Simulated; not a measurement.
A calculation on 1T (CdI2-type) PtSe₂ returned lattice constant a 3.717 Å, lattice parameter c 5.831 Å, equilibrium volume per atom 23.26 Å³/atom.

For reference: lattice constant a 3.727 Å (measured, temperature not stated, no zero-point or thermal correction; as tabulated in Björkman (2014), arXiv:1406.2436); lattice parameter c 5.074 Å (measured, temperature not stated, zero-point anharmonic expansion removed (computed with revB86b-DF2); no thermal correction; as tabulated in Björkman (2014), arXiv:1406.2436).

Which level of theory produced these numbers?
A) PBEsol
B) PBE-D3(BJ)
C) r²SCAN
D) PBE

C, r²SCAN

The others give: PBE-D3(BJ) 3.772 Å, 4.823 Å, 19.80 Å³/atom; PBE 3.752 Å, 6.475 Å, 26.31 Å³/atom; PBEsol 3.760 Å, 4.859 Å, 19.83 Å³/atom.

Unless a cell is named, each level is at its own relaxed cell (PBE 26.31, PBE-D3(BJ) 19.80, PBEsol 19.83, r²SCAN 23.26 Å³/atom).

Caveats: for a layered or molecular solid the relaxed cell lies over 5 % above the published volume, where the minimum can be shallow (PBE, r²SCAN); the cell comes from a level without a dispersion term, which matters for the spacing of layers, chains or molecules (PBE, PBEsol, r²SCAN). The program's density-functional and Hartree–Fock values are scalar-relativistic unless marked +SOC, with PAW data made under PBE.
